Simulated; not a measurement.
According to r²SCAN+D4 in a plane-wave PAW code, Cr in the bcc (W type) structure (Im-3m) relaxes to a = 2.945 Å.

Electronic character: metallic (no gap). The magnetic state found is antiferromagnetic.

An equation-of-state fit gives a bulk modulus of 113 GPa. The elastic constants imply a Debye temperature near 597 K.

Measured, for comparison: a (Å) 2.877 [static lattice; 0 K; as given in H. Levämäki, M. P. J. Punkkinen, K. Kokko et al., Physical Review B (2014), arXiv:1402.3671] against 2.945; B₀ (GPa) 194 [static lattice; 0 K; sources disagree; as given in H. Levämäki, M. P. J. Punkkinen, K. Kokko et al., Physical Review B (2014), arXiv:1402.3671] against 113. The calculation is for a static lattice.

Symmetry was held in the r²SCAN+D4 relaxation, as lowered by the spin order. Spin order of the final state: antiferromagnetic, chosen from 3 collinear starts compared on coarse meshes (ties went to the first, and starts can fall back to one state), not a proven ground state. Textbook magnetic order: a spin-density-wave antiferromagnet. Other orbital occupations within this spin state were not tried. The pairwise dispersion correction was not fitted to metals. As this level gives no gap, shear constants depend on the k-mesh and smearing (Fermi–Dirac, 0.1 eV here).

Potentials: the later of the program's two PAW sets.
